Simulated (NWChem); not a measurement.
# HF/cc-pVTZ run of HF (hydrogen fluoride)

What is the vertical singlet–triplet gap of HF (hydrogen fluoride) at HF/cc-pVTZ? Input form: an ASE script.

The calculation is run with NWChem 7.3.0.

1 further run of the same task is left out (set aside as unsound or not needed).

**Measured values to compare with.**

NIST CCCBDB quotes, for the gas: dipole moment 1.82 D.

The runs below are set against these values where they give the same quantity.

### 1 The structure to begin with

HF has 2 atoms, charge 0, and is taken as a singlet. As SMILES, `F`. The coordinates come from a PBE0-D4/def2-TZVP relaxation.

Bond lengths: F1–H2 0.920 Å.

### 2 Energy and forces at HF/cc-pVTZ

Input file run.py:

```python
from ase import Atoms
from ase.calculators.nwchem import NWChem

mol = Atoms(['F', 'H'], positions=[
    [-0.390000, 0.144600, -0.196400],
    [0.390000, -0.144600, 0.196400],
])

calc = NWChem(
    label='sp',
    theory='scf',
    memory='2200 mb',
    basis='cc-pVTZ',
    basispar='spherical bse',
    scf={'nopen': '0', 'rhf': None, 'thresh': '1e-08', 'maxiter': '80'},
)
mol.calc = calc

forces = mol.get_forces()
print("Total energy (eV):", round(mol.get_potential_energy(), 6))
print("forces (eV/A):")
for s, f in zip(mol.symbols, forces):
    print(f"{s:2s} {f[0]:10.5f} {f[1]:10.5f} {f[2]:10.5f}")
print("dipole (e A):", mol.get_dipole_moment().round(4))
```

Launch:

```
$ export ASE_NWCHEM_COMMAND="nwchem PREFIX.nwi > PREFIX.nwo"
$ python run.py
```

What it wrote:

```text
Total energy (eV): -2722.71318
forces (eV/A):
F     1.21983   -0.45231    0.61429
H    -1.21983    0.45231   -0.61429
dipole (e A): [ 0.3437 -0.1274  0.1731]
```

The calculator wrote sp.nwi:

```
title "sp"

permanent_dir sp

scratch_dir sp

start sp

geometry units angstrom nocenter noautosym noautoz
  F  -3.9000000000000001e-01 1.4460000000000001e-01 -1.9639999999999999e-01
  H  3.9000000000000001e-01 -1.4460000000000001e-01 1.9639999999999999e-01
end

memory 2200 mb

basis spherical bse noprint
   * library cc-pVTZ
end

scf
  nopen 0
  rhf
  thresh 1e-08
  maxiter 80
end

task scf gradient
```

sp.nwo, shortened:

```text
[...]
         Total SCF energy =   -100.057864648585
      One-electron energy =   -150.620388656057
      Two-electron energy =     45.385571321441
 Nuclear repulsion energy =      5.176952686031
[... 3 lines left out ...]
             Final eigenvalues
[... 19 lines left out ...]
                       ROHF Final Molecular Orbital Analysis
[...]
  wavefunction    =   RHF
                         RHF ENERGY GRADIENTS
    atom               coordinates                        gradient
                 x          y          z           x          y          z
   1 F      -0.736993   0.273254  -0.371142   -0.023722   0.008796  -0.011946
   2 H       0.736993  -0.273254   0.371142    0.023722  -0.008796   0.011946
[...]
```

It took 2.6 s on 1 thread of Intel Xeon Platinum 8375C at 2.90GHz (Ice Lake), shared host; peak memory 0.1 GiB.

### 3 The triplet: a single-point energy at UHF/cc-pVTZ

Input file run.py:

```python
from ase import Atoms
from ase.calculators.nwchem import NWChem

atoms = Atoms('FH', positions=[
    [-0.390000, 0.144600, -0.196400],
    [0.390000, -0.144600, 0.196400],
])

calc = NWChem(
    label='calc',
    theory='scf',
    memory='2200 mb',
    basis='cc-pVTZ',
    basispar='spherical bse',
    scf={'nopen': '2', 'uhf': None, 'thresh': '1e-08', 'maxiter': '80'},
    task='energy',
)
atoms.calc = calc

print("Total energy (eV):", round(atoms.get_potential_energy(), 6))
```

Launch:

```
$ export ASE_NWCHEM_COMMAND="nwchem PREFIX.nwi > PREFIX.nwo"
$ python run.py
```

What it wrote:

```text
Total energy (eV): -2713.871518
```

The calculator wrote calc.nwi:

```
title "calc"

permanent_dir calc

scratch_dir calc

start calc

geometry units angstrom nocenter noautosym noautoz
  F  -3.9000000000000001e-01 1.4460000000000001e-01 -1.9639999999999999e-01
  H  3.9000000000000001e-01 -1.4460000000000001e-01 1.9639999999999999e-01
end

memory 2200 mb

basis spherical bse noprint
   * library cc-pVTZ
end

scf
  nopen 2
  uhf
  thresh 1e-08
  maxiter 80
end

task scf energy
```

calc.nwo, shortened:

```text
[...]
      One electron energy =   -148.101758036556
[... 1 line left out ...]
 Nuclear repulsion energy =      5.176952686031
[... 28 lines left out ...]
          Final beta eigenvalues
[... 146 lines left out ...]
                     UHF Final Beta Molecular Orbital Analysis
[...]
```

Run time: 2.4 s. Hardware: 1 thread of Intel Xeon Platinum 8375C at 2.90GHz (Ice Lake), shared host; peak memory 0.098 GiB.

### 4 Summary of results

At HF/cc-pVTZ:

| quantity | value |
| --- | --- |
| singlet: total energy | -100.05786 Eh |
| singlet: dipole moment | 1.95 D |
| singlet: HOMO energy | -17.49 eV |
| singlet: LUMO energy | 3.88 eV |
| singlet: HOMO–LUMO gap | 21.37 eV |
| singlet: largest force on an atom | 1.439 eV/Å |
| triplet: total energy | -99.73294 Eh |
| triplet: dipole moment | 2.36 D |
| triplet: HOMO energy (highest over α and β) | -5.68 eV |
| triplet: LUMO energy (lowest over α and β) | -2.14 eV |
| triplet: ⟨S²⟩ | 2.004 |
| vertical energy of the triplet above the singlet | 8.842 eV |

At this shape the triplet lies 8.84 eV (853 kJ/mol) above the singlet. The largest force (singlet) is 1.44 eV/Å: the shape isn't a stationary point for this species at this level. At HF/cc-pVTZ: The measured dipole moment is 1.82 D (NIST CCCBDB); the computed value is 0.13 D (7 %) too high.
